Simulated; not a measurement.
In r²SCAN (plane waves, PAW), SnS₂ in the CdI2 type structure (P-3m1) relaxes to a = 3.674 Å, c = 6.275 Å. Sn has 6 nearest neighbours from 2.58 Å (octahedral); S has 3 nearest neighbours from 2.58 Å (trigonal pyramidal). Against the elements it lies at -0.49 eV/atom, with no fitted shifts.

The Kohn–Sham gap is 1.89 eV (indirect).

Measured, for comparison: gap (eV) 2.18 [indirect; temperature not stated; as given in Joseph M. Gonzalez, Ivan I. Oleynik, Physical review. B. (2016), arXiv:1609.04381] against 1.89 (no spin–orbit coupling); a (Å) 3.646 [room temperature; as given in arXiv:1803.05430] against 3.674; c (Å) 5.893 [room temperature; as given in arXiv:1803.05430] against 6.275. The calculation is for a static lattice.

The r²SCAN relaxation kept the symmetry of its start. A crystal of weakly bound layers computed without a dispersion correction: the cell and the soft elastic constants depend strongly on that. The references are the lowest solids computed at this level, not always the standard phases. Scalar-relativistic: spin–orbit coupling is off unless named, which matters more the heavier the elements.

Potentials: the earlier of the program's two PAW sets. The files were generated under PBE; for other functionals the program regenerates the frozen cores, and for LDA and PBEsol the local potential too.
